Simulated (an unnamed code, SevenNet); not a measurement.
Lattice constant a of skutterudite CoSb3: levels of theory against measurement

Reference value: 9.037 Å (measured, room temperature, no zero-point or thermal correction; as tabulated in Alexeev et al. (2016), arXiv:1601.07731).

| level (code) | value (Å) | difference (%) |
|---|---|---|
| SevenNet-l3i5 | 9.125 | +0.97 |
| LDA (unnamed code) | 8.915 | -1.35 |
| PBE (unnamed code) | 9.117 | +0.89 |
| PBEsol (unnamed code) | 8.985 | -0.58 |
| PBE-D4 (unnamed code) | 9.005 | -0.35 |
| r²SCAN (unnamed code) | 9.056 | +0.21 |
| r²SCAN+rVV10 (unnamed code) | 9.021 | -0.18 |
| HSE06 (unnamed code) | 9.004 | -0.37 |
| PBE0 (unnamed code) | 9.001 | -0.40 |

The reference is not for a static lattice or low temperature, so close values are not ranked against it.

The reference isn't brought to a static lattice, while the calculations are for one, so the differences are not the levels' errors alone. A static lattice is as a rule a little smaller than the measured one. The crystal itself was run without spin with LDA, PBE, PBEsol, PBE-D4, r²SCAN, r²SCAN+rVV10, HSE06, PBE0; a magnetic state was not tried in these runs. Cutoffs and k meshes differ between the levels. The unnamed code's density-functional and Hartree–Fock values are scalar-relativistic unless marked +SOC, with PAW data made under PBE.

Machine-learned potentials (SevenNet-l3i5) are trained on DFT data: a solid inside that data is no test of them.

Differences are worked out from the printed values.

The unnamed code is a first-principles code.
